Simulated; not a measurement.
A calculation on 1T (CdI2-type) PtSe₂ returned lattice constant a 3.773 Å, lattice parameter c 4.823 Å, equilibrium volume per atom 19.82 Å³/atom.

For reference: lattice constant a 3.727 Å (measured, temperature not stated, not corrected to a static lattice; as tabulated in Björkman (2014), arXiv:1406.2436); lattice parameter c 5.074 Å (measured, temperature not stated, zero-point anharmonic expansion removed (computed with revB86b-DF2); no thermal correction; as tabulated in Björkman (2014), arXiv:1406.2436).

Which level of theory produced these numbers?
A) HSE06
B) PBE-D4
C) r²SCAN+rVV10
D) LDA

B, PBE-D4

The others give: LDA 3.741 Å, 4.762 Å, 19.24 Å³/atom; r²SCAN+rVV10 3.730 Å, 5.263 Å, 21.14 Å³/atom; HSE06 3.695 Å, 6.560 Å, 25.85 Å³/atom.

Unless a cell is named, each level is at its own relaxed cell (HSE06 25.85, LDA 19.24, PBE-D4 19.82, r²SCAN+rVV10 21.14 Å³/atom).

Caveats: the cell comes from a level without a dispersion term, which matters for the spacing of layers, chains or molecules (LDA, HSE06). The program's density-functional and Hartree–Fock values are scalar-relativistic unless marked +SOC, with PAW data made under PBE.
